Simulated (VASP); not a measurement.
# Bulk modulus of fcc metals: measurement against PBE

Computed values from VASP (plane waves, PAW); cells keep the symmetry of their structure type. Static lattice, from a third-order Birch-Murnaghan fit over five volumes at each level.

Here x stands for PBE B0 and y for measured B0.

| solid | PBE B0 (GPa) | measured B0 (GPa) | cut-off (eV) | basis of the measured value |
|---|---|---|---|---|
| Al | 78.5 | ? | 520 | 0 K, zero-point corrected |
| Ag | 89.2 | 110.0 | 520 | 0 K, zero-point corrected |
| Cu | 139.7 | 144.3 | 520 | 0 K, zero-point corrected |
| Au | 140.6 | 182.0 | 520 | 0 K, zero-point corrected |
| Pd | 168.7 | 195.4 | 520 | 0 K, zero-point corrected |
| Pt | 250.0 | 289.0 | 520 | 0 K, zero-point corrected |
| Rh | 256.8 | 271.0 | 520 | 0 K, zero-point corrected |
| Ir | 348.4 | 365.0 | 520 | 0 K, zero-point corrected |

Fit y of the 7 rows that show it with a straight line. With u = x - 199, the rows have u = -109.80, -59.30, -58.40, -30.30, 51.00, 57.80, 149.40. Means: u 0.057143, y 222.39. About the means, the sum of products is 47660 and the sum of squares of u is 48163; the slope is their ratio. Least squares gives y = 222.33 + 0.98956·u. Residuals (row less fit): -3.68, -19.35, 17.46, 3.05, 16.20, -8.53, -5.17; standard error 14.59 (degrees of freedom: 5). The slope is 0.990 with a standard error of 0.066. Before the fit, PBE less measured has mean -23.33, mean absolute 23.33 and median absolute 20.80 GPa over these 7 rows.

What does the fit predict for y at x = 78.5, and how far is the measured value from it?

u = -120.50, so y = 222.33 + 0.98956 × (-120.50) = 103.09 GPa. The measured value is 80.8 GPa, 22.29 GPa below the prediction (7.8 % of the range of y in the table). The row lies outside the fitted rows, so this is an extrapolation. From the scatter of the fitted rows alone, a prediction at this place has a standard error of 17.53 GPa, so the miss is 1.3 times that.

Plain PBE misses this row by -2.3 GPa. The rows are a random draw of 8 from the 8 solids that have both values on this basis (zero-point corrected by the source), of 9 computed in this series. Not drawn: V to Ni and open 4f shells, rows kept for tests, unfit runs, cells that left their space group, values derived or compiled from fits, values whose temperature is given only as extrapolated, encyclopaedia, home-page and unnamed sources, sources from 2025 on. Measured values as quoted by these papers, many of them computational: Al H. Levämäki et al., Physical Review B (2014), arXiv:1402.3671; Ag H. Levämäki et al., Physical Review B (2014), arXiv:1402.3671; Cu Daniel Mejia-Rodriguez et al., Physical Review B (2018), arXiv:1807.09216; Au Daniel Mejia-Rodriguez et al., Physical Review B (2018), arXiv:1807.09216; Pd Vázquez-Parga, Fernández-Martínez, Viñes, J. Chem. Theory Comput. (2023), doi:10.1021/acs.jctc.3c00612, Supporting …; Pt H. Levämäki et al., Physical Review B (2014), arXiv:1402.3671; Rh H. Levämäki et al., Physical Review B (2014), arXiv:1402.3671; Ir H. Levämäki et al., Physical Review B (2014), arXiv:1402.3671.
